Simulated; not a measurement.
# CClF3: a ladder of functionals and wavefunction methods

How much do the methods differ for CClF3? The plan is to run it at one geometry with functionals of several rungs and with coupled cluster, and see how far each lands from CCSD(T) at the basis-set limit for the atomisation energy.

Computed with an electronic-structure code, Gaussian basis. Level: functionals in def2-TZVPP, the program's frozen cores in correlated methods.

Levels to be run: LDA (SPW92), PBE-D4, revPBE-D4, BLYP-D4, r2SCAN-D4, B97M-V, PBE0-D4, B3LYP-D4, r2SCANh-D4, r2SCAN0-D4, HSE06-D4, BHLYP-D4, CAM-B3LYP-D4, LC-ωPBE, ωB97X-V, ωB97M-V, B2PLYP, PBE-QIDH; CCSD(T)/def2-SVP; CCSD(T)/def2-TZVPP; MP2/def2-QZVPP; extrapolation to the limit; RPA on PBE.

## 1. The geometry

All runs share one geometry, relaxed beforehand with PBE0-D4 in a triple-zeta def2 set.

SMILES `FC(F)(F)Cl`, 5 atoms, charge 0, spin multiplicity 1.

Atoms are counted from 1 here; the program's logs count them from 0.

Bond lengths: F1–C2 1.322 Å, C2–F3 1.322 Å, C2–F4 1.322 Å, C2–Cl5 1.755 Å. Angles: F1–C2–F3 108.7°, F1–C2–F4 108.7°, F1–C2–Cl5 110.2°, F3–C2–F4 108.7°, F3–C2–Cl5 110.2°, F4–C2–Cl5 110.2°.

## 2. LDA

This LDA is Slater exchange with PW92 correlation.

File in.yaml:

```yaml
crystal:
  periodic: [false, false, false]
  atoms:
    - {symbol: F, position_ang: [0.213658, 0.019108, 1.326099]}
    - {symbol: C, position_ang: [-0.002242, -0.082454, 0.026069]}
    - {symbol: F, position_ang: [-1.249589, -0.474647, -0.167098]}
    - {symbol: F, position_ang: [0.811665, -0.998971, -0.468455]}
    - {symbol: Cl, position_ang: [0.276309, 1.463263, -0.758016]}
basis:
  gaussian: {orbitals: def2-TZVPP}
hamiltonian: {xc: lda}
output: {orbitals: {seedname: orbitals}}
```

The runs that follow: PBE-D4 (GGA); revPBE-D4 (GGA); BLYP-D4 (GGA); r2SCAN-D4 (meta-GGA); B97M-V (meta-GGA); PBE0-D4 (hybrid); B3LYP-D4 (hybrid); r2SCANh-D4 (hybrid); r2SCAN0-D4 (hybrid); HSE06-D4 (hybrid); BHLYP-D4 (hybrid); CAM-B3LYP-D4 (range-separated); LC-ωPBE-D4 (range-separated); ωB97X-V (range-separated); ωB97M-V (range-separated); B2PLYP (double hybrid); PBE-QIDH (double hybrid); CCSD(T) in def2-SVP; CCSD(T) in def2-TZVPP; MP2 in def2-QZVPP; RPA on PBE orbitals.

Before running them: what should the planned runs give, taken together? Wanted: atomisation energy, CCSD(T)/CBS; farthest beyond LDA; mean size of error, GGA; mean size of error, meta-GGA; mean size of error, hybrid; mean size of error, range-separated; mean size of error, double hybrid; gap, smallest and largest; T1 diagnostic.

As calculated:

| quantity | value |
| --- | --- |
| atomisation energy, CCSD(T)/CBS | 1812.1 kJ/mol |
| functionals within 9.1 kJ/mol (0.5 %) | r2SCANh-D4, CAM-B3LYP-D4, PBE-QIDH |
| farthest beyond LDA | BHLYP-D4 (-148.5 kJ/mol) |
| mean size of error, GGA | 53.9 kJ/mol |
| mean size of error, meta-GGA | 21.0 kJ/mol |
| mean size of error, hybrid | 45.8 kJ/mol |
| mean size of error, range-separated | 16.8 kJ/mol |
| mean size of error, double hybrid | 17.5 kJ/mol |
| gap, smallest and largest | 7.30 eV (BLYP-D4), 15.65 eV (LC-ωPBE) |
| T1 diagnostic | 0.0114 |
| triples share of the correlation energy | 3.3 % |

**Reading.** The LDA atomisation energy is off by 481.3 kJ/mol (27 %): it overbinds. PBE-D4 misses by +120.8 kJ/mol. Double hybrids carry the basis error of their MP2 part in triple zeta, and no dispersion term here, so their miss is partly the set-up's. By mean error the best rung here is range-separated (16.8 kJ/mol) and the worst beyond LDA is GGA (53.9 kJ/mol). The gap between the best rungs is small, so their order is not settled. RPA and LDA stand outside this count. Misses under about 9.1 kJ/mol are within the doubt on the reference itself, which lacks core-valence correlation, relativity and higher excitations. Hartree-Fock recovers 64 % of the binding; the rest is correlation. CCSD(T) in def2-SVP is off by -104.7 kJ/mol, so the small basis spoils what the method gains. Orbital gaps span 7.3 to 15.6 eV; exact exchange widens them. Against the measured enthalpy of formation, CCSD(T)/CBS is off by -2.7 kJ/mol and PBE-D4 by -123.5 kJ/mol. Left out at every level are anharmonicity, which would lower the calculated values a little, and the spin-orbit lowering of the F, C, Cl atoms, which would raise them by several kJ/mol an atom or more for Cl, Br and I; core-valence correlation, missing in the reference, would lower it.

**Sources of the measured values.**

Active Thermochemical Tables 1.112 reports, for the gas of CClF3 at 298.15 K: enthalpy of formation -710.3 ± 0.75 kJ/mol.

Time and hardware: 22 of the runs behind this (inputs of 5 atoms) needed 0.7 to 26 s of wall time each (median 2.1 s), on 2 threads (processor not recorded). Among them: BLYP-D4/def2-TZVPP single point, 1 s; LC-wPBE-D4/def2-TZVPP single point, 1.2 s; CAM-B3LYP-D4/def2-TZVPP single point, 1.6 s; r2SCAN0-D4/def2-TZVPP single point, 2.2 s; wB97M-V/def2-TZVPP single point, 4.6 s; PBE0-D4/def2-TZVP vibrational analysis, 26 s. Each time covers all that its run computed. The program was a development build.
